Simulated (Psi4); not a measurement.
**C4H4O (furan) at HSE06/def2-SVP**

Aim: the energy change on altering one bond length of C4H4O (furan) at HSE06/def2-SVP, from 2 runs. 

The calculation is run with Psi4 1.11.

1 further run of the same task is left out (set aside as unsound or not needed).

**The experiment to reproduce.**

From NIST CCCBDB, for the gas: dipole moment 0.66 D.

How close the calculation comes is told below.

## (1) Starting point

C4H4O has 9 atoms, charge 0, and is taken as a singlet. SMILES: `c1ccoc1`. The shape is that of a PBE0-D4/def2-TZVP optimisation.

Bond lengths: C1–C2 1.427 Å, C2–C3 1.353 Å, C3–O4 1.351 Å, C1–C5 1.353 Å, O4–C5 1.351 Å, C1–H6 1.078 Å, C2–H7 1.078 Å, C3–H8 1.077 Å, C5–H9 1.077 Å. Some angles: C1–C2–C3 106.0°, C2–C1–C5 106.0°, C2–C3–O4 110.5°, C3–O4–C5 107.0°, C1–C5–O4 110.5°, C1–C2–H7 127.6°, C3–C2–H7 126.5°, C2–C1–H6 127.6°, C5–C1–H6 126.5°, C2–C3–H8 133.4°.

## (2) Energy and forces at HSE06/def2-SVP

input.in reads:

```
memory 1.6 GB

molecule system {
  C      0.281100     0.977400    -0.084000
  C      0.817600    -0.248800    -0.579600
  C     -0.000500    -1.224800    -0.122600
  O     -1.001000    -0.697400     0.616400
  C     -0.817300     0.641100     0.630900
  H      0.663600     1.973100    -0.240900
  H      1.694300    -0.382300    -1.192800
  H     -0.006600    -2.296600    -0.230700
  H     -1.542600     1.212000     1.186300
  symmetry c1
  no_reorient
  no_com
}

set {
  basis def2-SVP
  puream true
  e_convergence 1e-09
  d_convergence 1e-08
  scf_type pk
  dft_radial_points 99
  dft_spherical_points 590
}

gradient("hse06")
print_variables()
```

Launch:

```bash
psi4 -i input.in -o input.out -n 1
```

input.out:

```text
[...]
  Running in c1 symmetry.
[...]
  Nuclear repulsion =  161.791643893696119
[...]
  Multiplicity = 1
[...]
  Nalpha       = 18
  Nbeta        = 18
[...]
    Number of basis functions: 90
[...]
   @RKS iter   1:  -229.35827406184512    1.01910e-01   7.35335e-03 ADIIS/DIIS
[...]
   @RKS iter  12:  -229.61170764751549    7.58291e-11   7.22680e-10 DIIS
[...]
    Orbital Energies [Eh]
    ---------------------
    Doubly Occupied:
       1A    -19.264404     2A    -10.265279     3A    -10.265266
       4A    -10.217152     5A    -10.216880     6A     -1.121415
       7A     -0.802764     8A     -0.748382     9A     -0.601655
      10A     -0.565104    11A     -0.544313    12A     -0.457477
      13A     -0.444018    14A     -0.408131    15A     -0.398210
      16A     -0.372030    17A     -0.280724    18A     -0.229814
[...]
  @RKS Final Energy:  -229.61170764751549
   => Energetics <=
    Nuclear Repulsion Energy =            161.7916438936961185
    One-Electron Energy =                -630.7511896566518317
    Two-Electron Energy =                 263.8262821547400563
    DFT Exchange-Correlation Energy =     -24.4784440392997915
    Empirical Dispersion Energy =           0.0000000000000000
    VV10 Nonlocal Energy =                  0.0000000000000000
    Total Energy =                       -229.6117076475154590
[...]
 Multipole Moments:
 ------------------------------------------------------------------------------------
     Multipole            Electronic (a.u.)      Nuclear  (a.u.)        Total (a.u.)
 ------------------------------------------------------------------------------------
 L = 1.  Multiply by 2.5417464519 to convert [e a0] to [Debye]
 Dipole X            :         10.5802693          -10.4197609            0.1605084
 Dipole Y            :          8.0536173           -7.9436527            0.1099646
 Dipole Z            :         -6.7524992            6.6542926           -0.0982066
 Magnitude           :                                                    0.2179442
[...]
  -Total Gradient:
     Atom            X                  Y                   Z
    ------   -----------------  -----------------  -----------------
       1       -0.003438520305     0.000413031753     0.002478830363
       2       -0.001670389513    -0.003868073245     0.000668775871
       3        0.007105261072    -0.000106275951    -0.004843919188
       4       -0.001955639416    -0.001412215882     0.001225746136
       5        0.003749907112     0.007600016205    -0.001845362562
       6       -0.002667284419    -0.006511336670     0.001146188200
       7       -0.005799907486     0.000691176901     0.004031375763
       8       -0.000085934699     0.007151250043     0.000811168382
       9        0.004771077396    -0.003951505789    -0.003677989257
[...]
```

Run time: 74 s. Hardware: 1 thread of Intel Xeon Platinum 8259CL at 2.50GHz (Skylake/Cascade Lake), shared host; peak memory 0.99 GiB.

## (3) The distorted shape: a single-point energy at HSE06/def2-SVP

run.py reads:

```python
import psi4

psi4.set_memory('1600 MB')
psi4.set_num_threads(1)
psi4.core.set_output_file('output.dat', False)

geom = psi4.geometry("""
0 1
C
C 1 1.427241
C 2 1.353038 1 105.97175
O 3 1.351026 2 110.54397 1 0.02045
C 4 1.351125 3 106.97216 2 0.00097
H 1 1.07812 5 126.47466 4 -179.98944
H 2 1.078165 3 126.47256 4 -179.99805
H 3 1.077255 4 116.04578 5 -179.9941
H 5 1.6159 4 116.04028 3 179.9971
units angstrom
symmetry c1
""")

psi4.set_options({
    'basis': 'def2-SVP',
    'reference': 'rks',
    'puream': True,
    'e_convergence': 1e-09,
    'd_convergence': 1e-08,
    'scf_type': 'pk',
    'dft_radial_points': 99,
    'dft_spherical_points': 590,
})

e_tot, wfn = psi4.energy("HSE06", return_wfn=True)
psi4.oeprop(wfn, "LOWDIN_CHARGES", "MULLIKEN_CHARGES", "MAYER_INDICES")
print(f'total energy {e_tot:.8f} hartree = {e_tot * 27.211386:.5f} eV')
```

Launch:

```bash
python run.py
```

output.dat:

```text
[...]
  Running in c1 symmetry.
[...]
  Nuclear repulsion =  159.854815001741315
[...]
  Multiplicity = 1
[...]
  Nalpha       = 18
  Nbeta        = 18
[...]
    Number of basis functions: 90
[...]
   @RKS iter   1:  -229.21936560746829    9.50061e-02   7.92750e-03 DIIS/ADIIS
[...]
   @RKS iter  12:  -229.53008415001429   -1.56035e-11   9.37721e-09 DIIS
[...]
    Orbital Energies [Eh]
    ---------------------
    Doubly Occupied:
       1A    -19.270713     2A    -10.301885     3A    -10.269242
       4A    -10.222567     5A    -10.221481     6A     -1.127141
       7A     -0.807602     8A     -0.743765     9A     -0.605141
      10A     -0.555856    11A     -0.530079    12A     -0.461703
      13A     -0.426114    14A     -0.405228    15A     -0.389788
      16A     -0.343807    17A     -0.284573    18A     -0.232360
[...]
  @RKS Final Energy:  -229.53008415001429
   => Energetics <=
    Nuclear Repulsion Energy =            159.8548150017413150
    One-Electron Energy =                -626.7956118861850427
    Two-Electron Energy =                 261.7835029805028739
    DFT Exchange-Correlation Energy =     -24.3727902460734462
    Empirical Dispersion Energy =           0.0000000000000000
    VV10 Nonlocal Energy =                  0.0000000000000000
    Total Energy =                       -229.5300841500142894
[...]
 Multipole Moments:
 ------------------------------------------------------------------------------------
     Multipole            Electronic (a.u.)      Nuclear  (a.u.)        Total (a.u.)
 ------------------------------------------------------------------------------------
 L = 1.  Multiply by 2.5417464519 to convert [e a0] to [Debye]
 Dipole X            :          0.0001202           -0.0001890           -0.0000688
 Dipole Y            :         -1.4449038            1.6897882            0.2448844
 Dipole Z            :          0.4881016           -0.4215450            0.0665566
 Magnitude           :                                                    0.2537679
[...]
  Mulliken Charges: (a.u.)
   Center  Symbol    Alpha    Beta     Spin     Total
       1     C     3.05105  3.05105  0.00000 -0.10211
       2     C     3.03108  3.03108  0.00000 -0.06216
       3     C     2.94401  2.94401  0.00000  0.11198
       4     O     4.11043  4.11043  0.00000 -0.22087
       5     C     2.97114  2.97114  0.00000  0.05773
       6     H     0.48396  0.48396  0.00000  0.03209
       7     H     0.48459  0.48459  0.00000  0.03082
       8     H     0.47932  0.47932  0.00000  0.04135
       9     H     0.44442  0.44442  0.00000  0.11116
   Total alpha = 18.00000, Total beta = 18.00000, Total charge = -0.00000
[...]
```

Standard output:

```text
total energy -229.53008415 hartree = -6245.83172 eV
```

Run time: 61 s. Hardware: 1 thread of Intel Xeon Platinum 8259CL at 2.50GHz (Skylake/Cascade Lake), shared host; peak memory 0.98 GiB.

## (4) Results

At HSE06/def2-SVP:

| quantity | value |
| --- | --- |
| first shape: total energy | -229.61171 Eh |
| first shape: dipole moment | 0.55 D |
| first shape: HOMO energy | -6.25 eV |
| first shape: LUMO energy | 0.11 eV |
| first shape: HOMO–LUMO gap | 6.36 eV |
| first shape: largest force on an atom | 0.446 eV/Å |
| distorted shape: total energy | -229.53008 Eh |
| distorted shape: dipole moment | 0.65 D |
| distorted shape: HOMO energy | -6.32 eV |
| distorted shape: LUMO energy | -0.89 eV |
| distorted shape: HOMO–LUMO gap | 5.43 eV |
| energy change with the C5–H9 bond stretched from 1.077 to 1.616 Å | 2.221 eV |

What this shows: With the C5–H9 bond stretched from 1.077 to 1.616 Å the energy rises by 2.22 eV (214 kJ/mol). The first shape isn't relaxed at this level, so the change isn't measured from a minimum. The largest force (first shape) is 0.45 eV/Å: the shape isn't a stationary point for this species at this level. Experiment gives 0.66 D for the dipole moment (NIST CCCBDB), so the computed value is 0.11 D (16 %) too low.
